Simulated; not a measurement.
## Equilibrium volume per atom of antiferromagnetic (type II) rock-salt NiO: levels of theory against measurement

Reference value: 9.07 Å³/atom (measured, 5 K, no zero-point or thermal correction, pseudo-cubic cell; as tabulated in Yang et al. (2022), arXiv:2205.02972).

Question: Put these levels in order of the equilibrium volume per atom that they give for antiferromagnetic (type II) rock-salt NiO, smallest first: PBE, PBE-D4, rVV10.

Answer: PBE-D4 (9.01 Å³/atom), PBE (9.21 Å³/atom), rVV10 (9.39 Å³/atom)

Differences against the reference: PBE +1.5 %, PBE-D4 -0.7 %, rVV10 +3.5 %.

The measured value isn't corrected to a static lattice, so vibrations enter the comparison. A static lattice is as a rule a little smaller than the measured one. Spin-polarised runs: PBE (opposed moments), PBE-D4 (opposed moments), rVV10 (opposed moments). Cutoffs and k meshes differ between the levels. In the PBE-D4 run an interatomic distance lies near a switch of the dispersion term, which can move the relaxed cell. The program's density-functional and Hartree–Fock values are scalar-relativistic unless marked +SOC, with PAW data made under PBE.

Differences are worked out from the printed values.
